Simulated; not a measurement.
# AlSiH (singlet): one geometry, many settings at distance Si1–Al2 = 1.904 Å, part 2 of 2

Gaussian basis; the settings change from run to run. Earlier steps stand in the parts before.

### Step 4. BCCD(T) on RHF/STO-3G

Input file in.yaml:

```yaml
crystal:
  periodic: [false, false, false]
  atoms:
    - {symbol: Si, position_ang: [0.000000, 0.000000, 1.800935]}
    - {symbol: Al, position_ang: [0.000000, 0.000000, -0.103065]}
    - {symbol: H, position_ang: [0.000000, 0.000000, -1.697871]}
basis:
  gaussian: {orbitals: STO-3G, fitting: {mean_field: def2-universal-jkfit}}
magnetization: {spin_polarized: false}
correlation: {method: bccd_t, electrons: outside_noble_gas}
```

Command:

```bash
$ dft run in.yaml --threads 1 --pin off --events-out ev --progress --plain --max-ram 2393MiB
```

The program printed (excerpt; [...] marks lines left out):

```text
Functional definition: HF
  name "HF"
  cite "Fock, Z. Phys. 61, 126 (1930) doi:10.1007/BF01340294"
  parent pbe
[...]
274 factors; integrals over basis functions are off by at most 7.5e-3 eV
[...]
mean field -14284.15534933 eV, -524.9330269396 hartree, gradient 4.6e-7 eV, S^2 0.000000; 4 other end points of the search recorded, 0 dependent functions left out; unrestricted orbitals would lower it
10 core orbitals not correlated: weight in the atoms' cores, before any rotation towards them, 0.999 or more for the frozen orbitals, at most 0.000 for the correlated occupied ones
reference -14284.15534933 eV, -524.9330269396 hartree; 4, 4 occupied and 5, 5 virtual orbitals, 274 factors
second order -1.67501175 eV of doubles, -0.00000000 eV of singles
cycle   1  -2.08399925 eV  change   -4.1e-1 eV  update   8.3e-2
[...]
cycle  14  -2.38341566 eV  change    2.2e-6 eV  update   5.5e-6
perturbative correction -0.06039855 eV, -0.0022196058 hartree
WARN: the results are in doubt because among natural orbitals full CI differs from the method by -0.085 eV
Total energy: -14286.59916353 eV, -525.0228354552 hartree
In doubt: among natural orbitals full CI differs from the method by -0.085 eV
```

Run time: 0.3 s. Hardware: 1 thread of Arm Neoverse V1, shared host.

From the report: correlation -2.4438 eV; largest double amplitude 0.16. The program marks this result as in doubt; its last lines say why.

### Step 5. CCSD on RHF/6-31G

Edit in.yaml of step 4 so:

```diff
@@ -7,4 +7,4 @@
 basis:
-  gaussian: {orbitals: STO-3G, fitting: {mean_field: def2-universal-jkfit}}
+  gaussian: {orbitals: 6-31G}
 magnetization: {spin_polarized: false}
-correlation: {method: bccd_t, electrons: outside_noble_gas}
+correlation: {method: ccsd, electrons: all}
```

The command is unchanged.

The program printed (excerpt; [...] marks lines left out):

```text
Functional definition: HF
  name "HF"
  cite "Fock, Z. Phys. 61, 126 (1930) doi:10.1007/BF01340294"
  parent pbe
[...]
310 factors; integrals over basis functions are off by at most 1.2e-4 eV
[...]
mean field -14453.56764591 eV, -531.1588140071 hartree, gradient 3.7e-6 eV, S^2 0.000000; 5 other end points of the search recorded, 0 dependent functions left out; unrestricted orbitals would lower it
determinant -14453.56764591 eV, -531.1588140071 hartree, with singles and doubles -14456.24725482 eV, -531.2572878181 hartree
determinant -14451.54850378 eV, -531.0846119027 hartree, with singles and doubles -14455.09038840 eV, -531.2147737616 hartree
reference -14453.56764591 eV, -531.1588140071 hartree; 14, 14 occupied and 14, 14 virtual orbitals, 310 factors
second order -1.99592125 eV of doubles, -0.00000000 eV of singles
cycle   1  -2.67907206 eV  change    5.4e-4 eV  update   3.0e-3
[...]
cycle  10  -2.68120685 eV  change   -1.7e-5 eV  update   1.2e-5
Total energy: -14456.24885276 eV, -531.2573465415 hartree
```

It took 0.66 s on 1 thread of Arm Neoverse V1, shared host.

From the report: correlation -2.6812 eV; T1 0.009; largest double amplitude 0.13.

### Step 6. BCCD(T) on UHF/cc-pVDZ

Edit in.yaml of step 5 so:

```diff
@@ -7,4 +7,7 @@
 basis:
-  gaussian: {orbitals: 6-31G}
-magnetization: {spin_polarized: false}
-correlation: {method: ccsd, electrons: all}
+  gaussian: {orbitals: cc-pVDZ}
+magnetization: {spin_polarized: true, initial_magnetization: 0}
+correlation: {method: bccd_t, electrons: valence}
+accuracy: high
+scf: {omitted_lower_state_checks: [cluster_reference]}
+output: {forces: true}
```

The command is unchanged.

The program printed (excerpt; [...] marks lines left out):

```text
Functional definition: HF
  name "HF"
  cite "Fock, Z. Phys. 61, 126 (1930) doi:10.1007/BF01340294"
  parent pbe
[...]
800 factors; integrals over basis functions are off by at most 3.1e-9 eV
[...]
mean field -14456.60062292 eV, -531.2702738563 hartree, gradient 1.6e-8 eV, S^2 1.021154; 16 other end points of the search recorded, 0 dependent functions left out
10 core orbitals not correlated: weight in the atoms' cores, before any rotation towards them, 1.000 or more for the frozen orbitals, at most 0.000 for the correlated occupied ones
reference -14456.60062292 eV, -531.2702738563 hartree; 4, 4 occupied and 27, 27 virtual orbitals, 800 factors
second order -2.98535327 eV of doubles, -0.00000000 eV of singles
cycle   1  -3.60424644 eV  change   -6.2e-1 eV  update   7.5e-2
[...]
cycle  29  -3.89672744 eV  change  -1.3e-10 eV  update  9.0e-10
perturbative correction -0.17978618 eV, -0.0066070202 hartree
WARN: the results are in doubt because among natural orbitals full CI differs from the method by +0.775 eV
[...]
Total energy: -14460.67713653 eV, -531.4200829684 hartree
Atom 0 at     0.000000     0.000000     1.800935 Å, force     0.000000     0.000000    11.628843 eV/Å
Atom 1 at     0.000000     0.000000    -0.103065 Å, force    -0.000000    -0.000000   -11.523497 eV/Å
Atom 2 at     0.000000     0.000000    -1.697871 Å, force     0.000000     0.000000    -0.105347 eV/Å
Dipole moment:    -0.000000    -0.000000    -0.372681 e Å
In doubt: among natural orbitals full CI differs from the method by +0.775 eV
Checks for a lower state left out: cluster_reference
```

It took 7.5 s on 1 thread of Arm Neoverse V1, shared host.

From the report: ⟨S²⟩ of the determinant 1.021 (pure singlet: 0.00); correlation -4.0765 eV; largest double amplitude 0.17. The determinant is far from a pure spin state, so its energy mixes those of several spin states (harmless only where they are near-degenerate, as at dissociation). The program marks this result as in doubt; its last lines say why.

### Step 7. BCCD on UHF/aug-cc-pVDZ

Input file in.yaml:

```yaml
crystal:
  periodic: [false, false, false]
  atoms:
    - {symbol: Si, position_ang: [0.000000, 0.000000, 1.800935]}
    - {symbol: Al, position_ang: [0.000000, 0.000000, -0.103065]}
    - {symbol: H, position_ang: [0.000000, 0.000000, -1.697871]}
basis:
  gaussian: {orbitals: aug-cc-pVDZ}
magnetization: {spin_polarized: true, initial_magnetization: 0}
correlation: {method: bccd, electrons: outside_noble_gas}
output: {forces: true}
```

The command is unchanged.

The program printed (excerpt; [...] marks lines left out):

```text
Functional definition: HF
  name "HF"
  cite "Fock, Z. Phys. 61, 126 (1930) doi:10.1007/BF01340294"
  parent pbe
[...]
636 factors; integrals over basis functions are off by at most 8.7e-4 eV
[...]
mean field -14456.66510411 eV, -531.2726434966 hartree, gradient 2.5e-6 eV, S^2 1.024194; 18 other end points of the search recorded, 0 dependent functions left out
determinant -14456.66510411 eV, -531.2726434966 hartree, with singles and doubles -14460.70313927 eV, -531.4210385514 hartree
determinant -14455.91359658 eV, -531.2450261041 hartree, with singles and doubles -14459.97058649 eV, -531.3941177333 hartree
determinant -14455.59425868 eV, -531.2332906527 hartree, with singles and doubles -14460.12366817 eV, -531.3997433813 hartree
determinant -14453.36437450 eV, -531.1513439206 hartree, with singles and doubles -14458.61242182 eV, -531.3442061023 hartree
10 core orbitals not correlated: weight in the atoms' cores, before any rotation towards them, 1.000 or more for the frozen orbitals, at most 0.000 for the correlated occupied ones
reference -14456.66510411 eV, -531.2726434966 hartree; 4, 4 occupied and 49, 49 virtual orbitals, 636 factors
second order -3.10625539 eV of doubles, -0.00000000 eV of singles
cycle   1  -4.02206568 eV  change   -1.0e-1 eV  update   2.0e-2
[...]
cycle  15  -4.03746543 eV  change    1.2e-9 eV  update   2.8e-7
WARN: the results are in doubt because among natural orbitals full CI differs from the method by +0.685 eV
[...]
Total energy: -14460.70256955 eV, -531.4210176146 hartree
Atom 0 at     0.000000     0.000000     1.800935 Å, force    -0.000000    -0.000000    11.624108 eV/Å
Atom 1 at     0.000000     0.000000    -0.103065 Å, force     0.000000     0.000000   -11.539991 eV/Å
Atom 2 at     0.000000     0.000000    -1.697871 Å, force     0.000000    -0.000000    -0.084117 eV/Å
Dipole moment:     0.000000    -0.000000    -0.401539 e Å
In doubt: among natural orbitals full CI differs from the method by +0.685 eV
```

Run time: 16 s. Hardware: 1 thread of Arm Neoverse V1, shared host; peak memory 0.32 GiB.

From the report: ⟨S²⟩ of the determinant 1.024 (pure singlet: 0.00); correlation -4.0375 eV; largest double amplitude 0.15. The determinant is far from a pure spin state, so its energy mixes those of several spin states (harmless only where they are near-degenerate, as at dissociation). The program marks this result as in doubt; its last lines say why.

### Step 8. The runs in one table

 † marks a result that the program doubts.

| level | correlated | functions | energy (eV) | time |
| --- | --- | --- | --- | --- |
| MP2 on RHF/6-31G* | all | 40 | -14458.3258 | 0.39 s |
| MRCISD+Q(4,4)/6-31G (mean of several states) | outside noble gas | 28 | -14456.1997 | 2.6 s |
| BCCD(T) on RHF/STO-3G † | outside noble gas | 19 | -14286.5992 | 0.3 s |
| CCSD on RHF/6-31G | all | 28 | -14456.2489 | 0.66 s |
| BCCD(T) on UHF/cc-pVDZ † | valence | 41 | -14460.6771 | 7.5 s |
| BCCD on UHF/aug-cc-pVDZ † | outside noble gas | 63 | -14460.7026 | 16 s |

### Step 9. Summary of results

The summary covers parts 1 to 2.

| quantity | value |
| --- | --- |
| runs | 6 |
| quickest | BCCD(T) on RHF/STO-3G †, 0.3 s |
| slowest | BCCD on UHF/aug-cc-pVDZ †, 16 s |

**Reading.** Total energies in different bases, with other cores or another treatment of relativity can't be set against each other. BCCD on UHF/aug-cc-pVDZ † took 52 times as long as BCCD(T) on RHF/STO-3G †; the jobs differ in more than the method.
